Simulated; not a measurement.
La₂O₃ (La2O3 or Ni2Al3 type): measured values beside static-lattice DFT from the program (plane waves, PAW), each functional on its own relaxed cell.

Basis and source of the measured values:
- a, B₀: room temperature; 300 K; as given in Juan A. Santana, Jaron T. Krogel, Paul R. C. Kent et al., The Journal of Chemical Physics (2016), arXiv:1608.06321
- c: temperature not stated; as given in arXiv:1107.4261
- gap: optical gap; temperature not stated; phase assumed; as given in arXiv:1208.0503
- ΔH_f: room temperature; 298 K; as given in Yubo Zhang, Daniil A. Kitchaev, Julia Yang et al., npj Computational Materials (2018), doi:10.1038/s41524-018-0065-z

| quantity | measured | PBE | r²SCAN |
|---|---|---|---|
| a (Å) | 3.934 | 3.940 | [?] |
| c (Å) | 6.130 | 6.188 | [?] |
| B₀ (GPa) | 113 | 108 | [?] |
| gap (eV) | 5.50 | 3.83 | [?] |
| ΔH_f (eV/atom) | -3.72 | -3.38 | [?] |

Q: Some entries are withheld; supply them.

A: 
- a (Å), r²SCAN: 3.935
- c (Å), r²SCAN: 6.126
- B₀ (GPa), r²SCAN: 116
- gap (eV), r²SCAN: 4.23
- ΔH_f (eV/atom), r²SCAN: -3.66

Where the basis is not the static lattice, differences also hold thermal and zero-point effects, which the calculations leave out.

All cells were relaxed under the symmetry of their starts (and spin orders); stability against distortions was not tested throughout. Scalar-relativistic: spin–orbit coupling is off unless named, which matters more the heavier the elements.

Potentials: the later of the program's two PAW sets.

The program is a plane-wave DFT code.

Formation energies count from the lowest solids of the elements computed at the same level, not from gases.
